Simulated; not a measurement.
According to DFT-PBEsol with PAW potentials, CrO₂ in the rutile structure (P4_2/mnm) relaxes to a = 4.392 Å, c = 2.888 Å. Cr has 6 nearest neighbours from 1.88 Å (octahedral); O has 3 nearest neighbours from 1.88 Å (trigonal planar). Against the elements it lies at -1.93 eV/atom, with no fitted shifts.

Electronic character: metallic (no gap). The magnetic state found is ferromagnetic. The net moment is 0.67 μB per atom.

The bulk modulus is 253 GPa.

Measured, for comparison: gap (eV) 0.00 [metal; temperature not stated; as given in Steven P. Lewis, Philip B. Allen, Taizo Sasaki, Physical review. B, Condensed matter (1997), arXiv:mtrl-th/9608006] against 0.00; a (Å) 4.419 [room temperature; as given in Zenji Hiroi, Progress in Solid State Chemistry (2015), arXiv:1503.02262] against 4.392; c (Å) 2.915 [room temperature; as given in Zenji Hiroi, Progress in Solid State Chemistry (2015), arXiv:1503.02262] against 2.888. The calculation is for a static lattice.

The cell was relaxed with PBEsol under the symmetry of its start. Magnetic state: ferromagnetic, chosen from 5 collinear starts compared on coarse meshes (ties went to the first, and starts can fall back to one state), not a proven ground state. Textbook magnetic order: ferromagnetic. No Hubbard U is applied. The compound may be a true metal, but semilocal functionals without U, or a wrong spin order, can also close a gap. The references are the lowest solids computed at this level, not always the standard phases (solids in place of the gases).

Potentials: the later of the program's two PAW sets.
